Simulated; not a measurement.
Geometry optimisation of the cluster C₅.

```yaml
crystal:
  periodic: [false, false, false]
  atoms:
    - {symbol: C, position_ang: [0.876210, 0.477100, -0.107500]}
    - {symbol: C, position_ang: [-0.464240, 0.845080, 0.279140]}
    - {symbol: C, position_ang: [-1.490840, 0.020010, 0.352870]}
    - {symbol: C, position_ang: [-0.188810, -0.605390, -0.079850]}
    - {symbol: C, position_ang: [1.267670, -0.736800, -0.444660]}
basis:
  gaussian: {orbitals: def2-SVP}
hamiltonian: {xc: pbe, dispersion: d4}
scf: {omitted_lower_state_checks: [starts]}
output: {orbitals: {seedname: orbitals}}
relax: {f_tol: 0.02, max_steps: 100}
```

```sh
$ dft run in.yaml --threads 4 --pin off --events-out ev --progress --plain --max-ram 3916MiB
```

Shortened log:

```
Functional definition: PBE
  name "PBE"
  cite "Perdew, Burke & Ernzerhof, Phys. Rev. Lett. 77, 3865 (1996) doi:10.1103/PhysRevLett.77.3865"
  parent pbe
  parameter kappa = 0.804
  parameter beta = 0.06672455060314922
  exchange = pbe_x(kappa = kappa, mu = beta*pi^2/3)
  correlation = pbe_c(beta = beta)
these checks for a lower state are left out or cut short: starts
mean field -5162.53134083 eV, -189.7195274860 hartree, gradient 4.8e-5 eV, S^2 0.000000; 0 other end points of the search recorded, 0 dependent functions left out
the calculation of the forces begins
relax step   1: F+E_penalty+E_count = -5162.64432262 eV  Δ(F+E_penalty+E_count) = +0.000e0 eV  max|allowed force component| = 3.485e0 eV/Å  Δτ_max = 0.0000 Å  (29 SCF iters, accepted)
these checks for a lower state are left out or cut short: starts, cluster_reference, orbital_swaps, neighbouring_geometries, increment
mean field -5162.77438848 eV, -189.7284593225 hartree, gradient 1.7e-5 eV, S^2 0.000000; 0 other end points of the search recorded, 0 dependent functions left out
the calculation of the forces begins
relax step   2: F+E_penalty+E_count = -5162.88684830 eV  Δ(F+E_penalty+E_count) = -2.425e-1 eV  max|allowed force component| = 1.742e0 eV/Å  Δτ_max = 0.0377 Å  (31 SCF iters, accepted)
these checks for a lower state are left out or cut short: starts, cluster_reference, orbital_swaps, neighbouring_geometries, increment
mean field -5162.90961744 eV, -189.7334288951 hartree, gradient 1.4e-5 eV, S^2 0.000000; 0 other end points of the search recorded, 0 dependent functions left out
the calculation of the forces begins
relax step   3: F+E_penalty+E_count = -5163.02118745 eV  Δ(F+E_penalty+E_count) = -1.343e-1 eV  max|allowed force component| = 4.697e-1 eV/Å  Δτ_max = 0.0615 Å  (29 SCF iters, accepted)
these checks for a lower state are left out or cut short: starts, cluster_reference, orbital_swaps, neighbouring_geometries, increment
mean field -5162.91443030 eV, -189.7336057644 hartree, gradient 1.8e-5 eV, S^2 0.000000; 0 other end points of the search recorded, 0 dependent functions left out
the calculation of the forces begins
relax step   4: F+E_penalty+E_count = -5163.02598634 eV  Δ(F+E_penalty+E_count) = -4.799e-3 eV  max|allowed force component| = 1.123e-1 eV/Å  Δτ_max = 0.0093 Å  (30 SCF iters, accepted)
these checks for a lower state are left out or cut short: starts, cluster_reference, orbital_swaps, neighbouring_geometries, increment
mean field -5162.91544398 eV, -189.7336430166 hartree, gradient 1.4e-5 eV, S^2 0.000000; 0 other end points of the search recorded, 0 dependent functions left out
the calculation of the forces begins
relax step   5: F+E_penalty+E_count = -5163.02696360 eV  Δ(F+E_penalty+E_count) = -9.773e-4 eV  max|allowed force component| = 1.032e-1 eV/Å  Δτ_max = 0.0086 Å  (30 SCF iters, accepted)
these checks for a lower state are left out or cut short: starts, cluster_reference, orbital_swaps, neighbouring_geometries, increment
mean field -5162.91783060 eV, -189.7337307232 hartree, gradient 1.4e-5 eV, S^2 0.000000; 0 other end points of the search recorded, 0 dependent functions left out
the calculation of the forces begins
relax step   6: F+E_penalty+E_count = -5163.02925916 eV  Δ(F+E_penalty+E_count) = -2.296e-3 eV  max|allowed force component| = 1.519e-2 eV/Å  Δτ_max = 0.0138 Å  (30 SCF iters, accepted)
these checks for a lower state are left out or cut short: starts
mean field -5162.91783060 eV, -189.7337307232 hartree, gradient 3.2e-5 eV, S^2 0.000000; 0 other end points of the search recorded, 0 dependent functions left out
the calculation of the forces begins
Total energy: -5163.02927770 eV, -189.7378263284 hartree
Atom 0 at     0.862361     0.453243    -0.109510 Å, force    -0.009379     0.011013     0.004827 eV/Å
Atom 1 at    -0.466130     0.817607     0.274470 Å, force     0.015192     0.004187    -0.003281 eV/Å
Atom 2 at    -1.591531     0.055270     0.382511 Å, force    -0.012556     0.000217     0.003680 eV/Å
Atom 3 at    -0.177037    -0.568276    -0.073547 Å, force    -0.003761    -0.010076    -0.001956 eV/Å
Atom 4 at     1.372327    -0.757844    -0.473924 Å, force     0.010505    -0.005342    -0.003271 eV/Å
Dipole moment:     0.122662     0.393355     0.051138 e Å
Checks for a lower state left out: starts
```

It took 2.6 s on 4 threads of Arm Neoverse V2 on a shared host.

The restricted singlet is unstable towards broken spin symmetry in Hartree–Fock (as tested in another run); at PBE-D4/def2-SVP this wasn't settled. Another isomer (singlet) lies 2.21 eV lower at PBE0-D4/def2-TZVP; other spin states weren't run for this one.
